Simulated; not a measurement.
# C5H6S: single points with varied inputs, part 2 of 2

Gaussian basis; the settings change from run to run. The steps go on from the part before.

### Step 7. rPW86-PBE/6-31G

This run has atoms shaken by 0.15 Å, rVV10 dispersion.

in.yaml reads:

```yaml
crystal:
  periodic: [false, false, false]
  atoms:
    - {symbol: C, position_ang: [-0.088476, -0.757429, 1.934255]}
    - {symbol: C, position_ang: [-0.066557, 0.020566, 0.136903]}
    - {symbol: C, position_ang: [0.902233, -0.659077, -0.581402]}
    - {symbol: C, position_ang: [0.288981, 0.325067, -1.654066]}
    - {symbol: C, position_ang: [-0.398994, 1.154993, -1.458707]}
    - {symbol: S, position_ang: [-1.188961, 1.112681, 0.240486]}
    - {symbol: H, position_ang: [0.731289, -1.486519, 2.041623]}
    - {symbol: H, position_ang: [-1.027407, -1.156212, 2.086354]}
    - {symbol: H, position_ang: [-0.091998, 0.138406, 2.574520]}
    - {symbol: H, position_ang: [1.411721, -1.304860, -0.522392]}
    - {symbol: H, position_ang: [1.212645, 0.273813, -2.812267]}
    - {symbol: H, position_ang: [-0.641371, 1.793252, -2.322667]}
basis:
  gaussian: {orbitals: 6-31G}
hamiltonian: {xc: {name: rPW86-PBE}, dispersion: rvv10}
output: {forces: true}
```

Command:

```bash
$ dft run in.yaml --threads 4 --pin off --events-out ev --progress --plain --max-ram 10444MiB
```

The log of the run:

```text
Functional definition: rPW86-PBE+rVV10
  name "rPW86-PBE+rVV10"
  cite "Murray, Lee & Langreth, J. Chem. Theory Comput. 5, 2754 (2009) doi:10.1021/ct900365q"
  cite "Perdew, Burke & Ernzerhof, Phys. Rev. Lett. 77, 3865 (1996) doi:10.1103/PhysRevLett.77.3865"
  cite "Vydrov & Van Voorhis, J. Chem. Phys. 133, 244103 (2010) doi:10.1063/1.3521275"
  cite "Sabatini, Gorni & de Gironcoli, Phys. Rev. B 87, 041108(R) (2013) doi:10.1103/PhysRevB.87.041108"
  parent "pbe"
  exchange = rpw86_x
  correlation = pbe_c + rvv10(6.3, 0.0093)
967 factors; integrals over basis functions are off by at most 2.0e-4 eV
mean field evaluation 1: about -16101.9231 eV, gradient 7.9e1 eV
mean field evaluation 2: about -16060.6897 eV, gradient 1.3e2 eV
mean field evaluation 4: about -16116.6375 eV, gradient 3.1e1 eV
mean field evaluation 8: about -16119.1355 eV, gradient 3.4e-1 eV
mean field evaluation 16: about -16119.1186 eV, gradient 4.5e-5 eV
mean field -16119.11857134 eV, -592.3666815659 hartree, gradient 4.5e-5 eV, S^2 0.000000; 0 other end points of the search recorded, 0 dependent functions left out
the calculation of the forces begins
reference -16119.11866039 eV, -592.3666848383 hartree; 26, 26 occupied and 44, 44 virtual orbitals, 967 factors
Total energy: -16119.11866039 eV, -592.3666848383 hartree
Atom 0 at    -0.088476    -0.757429     1.934255 Å, force     1.563848     2.418074    -2.294723 eV/Å
Atom 1 at    -0.066557     0.020566     0.136903 Å, force     7.035302   -12.623408    11.852740 eV/Å
Atom 2 at     0.902233    -0.659077    -0.581402 Å, force   -18.362162    21.620449    -2.991853 eV/Å
Atom 3 at     0.288981     0.325067    -1.654066 Å, force    25.230516   -23.315277    -9.917200 eV/Å
Atom 4 at    -0.398994     1.154993    -1.458707 Å, force   -19.097659    23.512253    -0.790374 eV/Å
Atom 5 at    -1.188961     1.112681     0.240486 Å, force    -3.940192     4.968284    -1.217935 eV/Å
Atom 6 at     0.731289    -1.486519     2.041623 Å, force    -0.115157     0.448866     0.068765 eV/Å
Atom 7 at    -1.027407    -1.156212     2.086354 Å, force    -2.412389    -1.617288     0.037921 eV/Å
Atom 8 at    -0.091998     0.138406     2.574520 Å, force     0.887915    -0.140012     0.249725 eV/Å
Atom 9 at     1.411721    -1.304860    -0.522392 Å, force    12.854770   -16.286962     1.434780 eV/Å
Atom 10 at     1.212645     0.273813    -2.812267 Å, force    -3.018213     0.385998     2.561663 eV/Å
Atom 11 at    -0.641371     1.793252    -2.322667 Å, force    -0.626579     0.629024     1.006490 eV/Å
Dipole moment:    -0.010556     0.023998    -0.096199 e Å
```

It took 3.5 s on 4 threads of Arm Neoverse V1, shared host.

Largest force 35.757 eV/Å, dipole 0.48 D.

### Step 8. r2SCANh/6-31G

Set apart from the defaults: charge +1, multiplicity 2.

in.yaml reads:

```yaml
crystal:
  periodic: [false, false, false]
  atoms:
    - {symbol: C, position_ang: [-0.173593, -0.628566, 1.896175]}
    - {symbol: C, position_ang: [-0.138574, -0.090138, 0.508343]}
    - {symbol: C, position_ang: [0.729212, -0.402146, -0.497871]}
    - {symbol: C, position_ang: [0.474045, 0.302426, -1.701660]}
    - {symbol: C, position_ang: [-0.589283, 1.145166, -1.595212]}
    - {symbol: S, position_ang: [-1.275527, 1.078461, -0.032464]}
    - {symbol: H, position_ang: [0.632624, -1.351265, 2.030022]}
    - {symbol: H, position_ang: [-1.117863, -1.135005, 2.112662]}
    - {symbol: H, position_ang: [-0.044953, 0.160002, 2.642196]}
    - {symbol: H, position_ang: [1.530475, -1.120267, -0.374924]}
    - {symbol: H, position_ang: [1.055666, 0.187574, -2.606800]}
    - {symbol: H, position_ang: [-1.005230, 1.798757, -2.346467]}
basis:
  gaussian: {orbitals: 6-31G}
total_charge: 1
magnetization: {spin_polarized: true, initial_magnetization: 1}
hamiltonian: {xc: {name: r2SCANh}}
output: {forces: true}
```

Same command.

The log of the run:

```text
Functional definition: r2SCANh
  name "r2SCANh"
  cite "Bursch, Neugebauer, Ehlert & Grimme, J. Chem. Phys. 156, 134105 (2022) doi:10.1063/5.0086040"
  cite "Furness, Kaplan, Ning, Perdew & Sun, J. Phys. Chem. Lett. 11, 8208 (2020) doi:10.1021/acs.jpclett.0c02405"
  cite "Furness, Kaplan, Ning, Perdew & Sun, J. Phys. Chem. Lett. 11, 9248 (2020) doi:10.1021/acs.jpclett.0c03077"
  parent r2scan
  parameter a = 0.1
  parameter k0 = 0.174
  parameter k1 = 0.065
  parameter a1 = 4.9479
  exchange = (1 - a)*r2scan_x(k0 = k0, k1 = k1, a1 = a1) + a*exact_x
  correlation = r2scan_c
967 factors; integrals over basis functions are off by at most 2.0e-4 eV
mean field evaluation 1: about -16088.5257 eV, gradient 4.9e1 eV
mean field evaluation 2: about -16075.1912 eV, gradient 6.6e1 eV
mean field evaluation 4: about -16101.6501 eV, gradient 1.1e1 eV
mean field evaluation 8: about -16102.4554 eV, gradient 6.4e-1 eV
mean field evaluation 16: about -16102.4631 eV, gradient 1.6e-2 eV
mean field evaluation 32: about -16101.6665 eV, gradient 5.8e0 eV
mean field -16102.46309517 eV, -591.7546041061 hartree, gradient 2.7e-5 eV, S^2 0.767798; 3 other end points of the search recorded, 0 dependent functions left out
the calculation of the forces begins
reference -16102.46310267 eV, -591.7546043817 hartree; 26, 25 occupied and 44, 45 virtual orbitals, 967 factors
Total energy: -16102.46310267 eV, -591.7546043817 hartree
Atom 0 at    -0.173593    -0.628566     1.896175 Å, force     0.478575    -0.092700    -0.732939 eV/Å
Atom 1 at    -0.138574    -0.090138     0.508343 Å, force    -0.482346    -0.779779     2.887073 eV/Å
Atom 2 at     0.729212    -0.402146    -0.497871 Å, force     2.116993    -0.501358    -3.091684 eV/Å
Atom 3 at     0.474045     0.302426    -1.701660 Å, force     2.623592    -2.316573     0.319105 eV/Å
Atom 4 at    -0.589283     1.145166    -1.595212 Å, force    -1.069801     1.303303    -1.008429 eV/Å
Atom 5 at    -1.275527     1.078461    -0.032464 Å, force    -3.341002     2.129300     1.603893 eV/Å
Atom 6 at     0.632624    -1.351265     2.030022 Å, force     0.004980    -0.012408     0.017080 eV/Å
Atom 7 at    -1.117863    -1.135005     2.112662 Å, force    -0.218323     0.062781     0.009394 eV/Å
Atom 8 at    -0.044953     0.160002     2.642196 Å, force    -0.117356     0.185246     0.059529 eV/Å
Atom 9 at     1.530475    -1.120267    -0.374924 Å, force    -0.012345     0.041509    -0.075867 eV/Å
Atom 10 at     1.055666     0.187574    -2.606800 Å, force     0.013680    -0.034811     0.057123 eV/Å
Atom 11 at    -1.005230     1.798757    -2.346467 Å, force     0.003354     0.015490    -0.044277 eV/Å
Dipole moment:     0.263282    -0.152918    -0.163606 e Å
```

Wall time 5 s (4 threads of Arm Neoverse V1, shared host); peak memory 0.28 GiB.

Largest force 4.274 eV/Å, ⟨S²⟩ 0.768.

### Step 9. LC-wPBE/6-31G*

Options: charge +1, multiplicity 2, restricted open-shell orbitals, a point charge of 2.00 e beside it.

Edit in.yaml of step 8 so:

```diff
@@ -16,6 +16,5 @@
 basis:
-  gaussian: {orbitals: 6-31G}
+  gaussian: {orbitals: "6-31G*", point_charges: [{charge: 2.00, position_ang: [4.182, 0.136, -0.422]}]}
 total_charge: 1
-magnetization: {spin_polarized: true, initial_magnetization: 1}
-hamiltonian: {xc: {name: r2SCANh}}
-output: {forces: true}
+magnetization: {spin_polarized: false, initial_magnetization: 1}
+hamiltonian: {xc: {name: LC-wPBE}}
```

The command is unchanged.

The log of the run:

```text
Functional definition: LC-wPBE
  name "LC-wPBE"
  cite "Vydrov & Scuseria, J. Chem. Phys. 125, 234109 (2006) doi:10.1063/1.2409292"
  cite "Heyd & Scuseria, J. Chem. Phys. 120, 7274 (2004) doi:10.1063/1.1668634"
  cite "Ernzerhof & Perdew, J. Chem. Phys. 109, 3313 (1998) doi:10.1063/1.476928"
  cite "Perdew, Burke & Ernzerhof, Phys. Rev. Lett. 77, 3865 (1996) doi:10.1103/PhysRevLett.77.3865"
  parent pbe
  parameter omega = 0.4/bohr
  exchange = pbe_x_sr(omega) + exact_x_lr(omega)
  correlation = pbe_c
1293 factors; their error is unknown
393 factors; integrals over basis functions are off by at most 1.3e-5 eV
mean field evaluation 1: about -16089.7457 eV, gradient 5.0e1 eV
mean field evaluation 2: about -16091.0345 eV, gradient 4.5e1 eV
mean field evaluation 4: about -16096.3167 eV, gradient 2.8e0 eV
mean field evaluation 8: about -16096.3855 eV, gradient 3.1e-1 eV
mean field evaluation 16: about -16096.2910 eV, gradient 8.7e-3 eV
mean field evaluation 32: about -15781.6239 eV, gradient 2.6e2 eV
mean field -16096.29095377 eV, -591.5277820933 hartree, gradient 3.4e-5 eV, S^2 0.750000; 2 other end points of the search recorded, 0 dependent functions left out
reference -16096.29095378 eV, -591.5277820935 hartree; 26, 25 occupied and 80, 81 virtual orbitals, 1293 factors
Total energy: -16096.29095378 eV, -591.5277820935 hartree
```

It took 5 s on 4 threads of Arm Neoverse V1, shared host; peak memory 0.34 GiB.

### Step 10. RPA/def2-SVP

This run has charge -1, multiplicity 2, atoms shaken by 0.03 Å, high accuracy.

in.yaml reads:

```yaml
crystal:
  periodic: [false, false, false]
  atoms:
    - {symbol: C, position_ang: [-0.166792, -0.619866, 1.907130]}
    - {symbol: C, position_ang: [-0.187789, -0.043619, 0.471839]}
    - {symbol: C, position_ang: [0.712244, -0.396901, -0.480462]}
    - {symbol: C, position_ang: [0.443225, 0.285137, -1.664078]}
    - {symbol: C, position_ang: [-0.576829, 1.163328, -1.554223]}
    - {symbol: S, position_ang: [-1.280665, 1.085104, -0.056471]}
    - {symbol: H, position_ang: [0.622958, -1.349913, 2.040391]}
    - {symbol: H, position_ang: [-1.120021, -1.185006, 2.106011]}
    - {symbol: H, position_ang: [-0.043601, 0.144907, 2.687047]}
    - {symbol: H, position_ang: [1.563183, -1.152688, -0.372360]}
    - {symbol: H, position_ang: [1.063378, 0.211140, -2.635722]}
    - {symbol: H, position_ang: [-0.994860, 1.859483, -2.348917]}
basis:
  gaussian: {orbitals: def2-SVP}
total_charge: -1
magnetization: {spin_polarized: true, initial_magnetization: 1}
hamiltonian: {xc: {name: HSE06}}
correlation: {method: rpa}
accuracy: high
```

Same command.

The log of the run:

```text
Functional definition: HSE06
  name "HSE06"
  cite "Heyd, Scuseria & Ernzerhof, J. Chem. Phys. 118, 8207 (2003) doi:10.1063/1.1564060"
  cite "Krukau, Vydrov, Izmaylov & Scuseria, J. Chem. Phys. 125, 224106 (2006) doi:10.1063/1.2404663"
  cite "Heyd & Scuseria, J. Chem. Phys. 120, 7274 (2004) doi:10.1063/1.1668634"
  cite "Ernzerhof & Perdew, J. Chem. Phys. 109, 3313 (1998) doi:10.1063/1.476928"
  cite "Perdew, Burke & Ernzerhof, Phys. Rev. Lett. 77, 3865 (1996) doi:10.1103/PhysRevLett.77.3865"
  parent pbe
  parameter a = 0.25
  parameter omega = 0.11/bohr
  # The whole range is PBE's own exchange, as in plane waves. The composition of these papers is wPBEh.
  exchange = pbe_x - a*pbe_x_sr(omega) + a*exact_x_sr(omega)
  correlation = pbe_c
2869 factors; integrals over basis functions are off by at most 8.3e-9 eV
108 factors; integrals over basis functions are off by at most 1.7e-9 eV
mean field evaluation 1: about -16090.9285 eV, gradient 3.5e1 eV
mean field evaluation 2: about -16091.3351 eV, gradient 3.5e1 eV
mean field evaluation 4: about -16096.8087 eV, gradient 1.2e1 eV
mean field evaluation 8: about -16097.7336 eV, gradient 1.0e0 eV
mean field evaluation 16: about -16097.7495 eV, gradient 8.4e-3 eV
mean field evaluation 32: about -16097.7495 eV, gradient 1.6e-7 eV
mean field -16097.74949882 eV, -591.5813826350 hartree, gradient 9.4e-8 eV, S^2 0.760079; 1 other end points of the search recorded, 0 dependent functions left out
10 core orbitals not correlated: weight in the atoms' cores, before any rotation towards them, 1.000 or more for the frozen orbitals, at most 0.000 for the correlated occupied ones
reference -16052.89069624 eV, -589.9328520466 hartree; 17, 16 occupied and 91, 92 virtual orbitals, 2869 factors
Total energy: -16085.50406155 eV, -591.1313711157 hartree
```

Run time: 14 s. Hardware: 4 threads of Arm Neoverse V1, shared host; peak memory 0.83 GiB.

⟨S²⟩ 0.760.

### Step 11. All runs side by side

| level | charge | multiplicity | geometry | functions | energy (eV) | time |
| --- | --- | --- | --- | --- | --- | --- |
| wB97M-V/def2-SVPD | 1 | 2 | shaken | 175 | -16098.969 | 39 s |
| HSE06/def2-TZVP | 0 | 1 | relaxed | 228 | -16109.882 | 3.3 s |
| PBE0-DH/6-31G | 0 | 1 | relaxed | 70 | -16102.498 | 3.8 s |
| rPW86-PBE/def2-mTZVPP | 1 | 2 | shaken | 152 | -16133.040 | 7 s |
| B3LYP/aug-cc-pVDZ | 0 | 1 | relaxed | 196 | -16119.588 | 15 s |
| rPW86-PBE/6-31G | 0 | 1 | shaken | 70 | -16119.119 | 3.5 s |
| r2SCANh/6-31G | 1 | 2 | relaxed | 70 | -16102.463 | 5 s |
| LC-wPBE/6-31G* | 1 | 2 | relaxed, point charge | 106 | -16096.291 | 5 s |
| RPA/def2-SVP | -1 | 2 | shaken | 118 | -16085.504 | 14 s |

### Step 12. Summary of results

The summary covers parts 1 to 2.

| quantity | value |
| --- | --- |
| runs | 9 |
| quickest | HSE06/def2-TZVP, 3.3 s |
| slowest | wB97M-V/def2-SVPD, 39 s |
| spread of total energies, same state and geometry | 17.1 eV |
| dipole, same state and geometry | 0.66 to 0.88 D |

In words: Run time spans a factor of 12, from HSE06/def2-TZVP to wB97M-V/def2-SVPD. The jobs differ in tasks and options as well as level. Total energies at one charge and spin differ by 17 eV between levels, so only differences within one level mean anything. At the PBE0-D4/def2-TZVP geometry and in the same state, runs without warnings or point charges leave forces up to 2.93 eV/Å (PBE0-DH/6-31G), against 35.8 eV/Å where the atoms were moved. At that geometry and state the dipole changes by 32 % between the lowest and highest value.
